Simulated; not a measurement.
A calculation on tetradymite Bi2Se3 returned lattice constant a 4.149 Å, lattice parameter c 29.497 Å, equilibrium volume per atom 29.31 Å³/atom.

For reference: lattice constant a 4.143 Å (measured, temperature not stated, no zero-point or thermal correction; as tabulated in Luo et al. (2012), arXiv:1308.1523); lattice parameter c 28.636 Å (measured, temperature not stated, not corrected to a static lattice; as tabulated in Luo et al. (2012), arXiv:1308.1523).

**Question.** Which level of theory produced these numbers?
(A) PBE-D3(BJ)
(B) PBE+SOC
(C) rVV10
(D) r²SCAN-D4

**Answer.** D, r²SCAN-D4

The others give: rVV10 4.232 Å, 28.990 Å, 29.98 Å³/atom; PBE-D3(BJ) 4.144 Å, 28.475 Å, 28.23 Å³/atom; PBE+SOC 4.204 Å, 30.159 Å, 30.78 Å³/atom.

Unless a cell is named, each level is at its own relaxed cell (PBE+SOC 30.78, PBE-D3(BJ) 28.23, r²SCAN-D4 29.31, rVV10 29.98 Å³/atom).

Caveats: for a layered or molecular solid the relaxed cell lies over 5 % above the published volume, where the minimum can be shallow (PBE+SOC, rVV10); the cell comes from a level without a dispersion term, which matters for the spacing of layers, chains or molecules (PBE+SOC). The program's density-functional and Hartree–Fock values are scalar-relativistic unless marked +SOC, with PAW data made under PBE.
